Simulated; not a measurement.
Rock-salt RbCl, treated with r²SCAN+SOC (PAW).

Numerical settings: plane-wave cutoff 560 eV, 10×10×10 k mesh, Fermi–Dirac smearing 0.01 eV, PAW data made under PBE.

The cell has the measured lattice: a = 6.590 Å, b = 6.590 Å, c = 6.590 Å, α = 90.00°, β = 90.00°, γ = 90.00°.

Question: What does this level give for the band gap?

Answer: 
band gap: 5.55 eV (direct)

Measured, for comparison: band gap 8.5 eV (temperature not stated, not corrected to a static lattice, our sources range from 8.29 to 8.50; as tabulated in Aguado et al. (1998), arXiv:cond-mat/9809176). Computed (rounded) less measured: band gap -2.95 eV (-2.74 eV to -2.95 eV over the range).

Note: cell and atoms aren't relaxed at this level.

Static lattice: no zero-point or thermal effects.

Cost on a shared machine: roughly 50 core-seconds.
